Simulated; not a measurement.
In plane-wave PAW HSE06, MgS in the rock salt structure (Fm-3m) relaxes to a = 5.194 Å. S has 6 nearest neighbours from 2.60 Å (octahedral); Mg has 6 nearest neighbours from 2.60 Å (octahedral).

The Kohn–Sham gap is 3.82 eV (indirect). The valence maximum lies at Γ and the conduction minimum at X (3 equivalent valleys).

An equation-of-state fit gives a bulk modulus of 80.0 GPa. Bader charges are S -1.70, Mg +1.70 e.

Measured, for comparison: a (Å) 5.188 [static lattice; 0 K; as given in Tamar Goldzak, Xiao Wang, Hong-Zhou Ye et al., The Journal of Chemical Physics (2022), arXiv:2208.04865] against 5.194; B₀ (GPa) 81.0 [static lattice; 0 K; as given in Tamar Goldzak, Xiao Wang, Hong-Zhou Ye et al., The Journal of Chemical Physics (2022), arXiv:2208.04865] against 80.0. The calculation is for a static lattice.

The HSE06 relaxation kept the symmetry of its start. The hybrid was solved on a coarse mesh, the path and, where they were found, the r²SCAN edge points; its band edges are the extreme levels among these.

Potentials: the later of the program's two PAW sets.
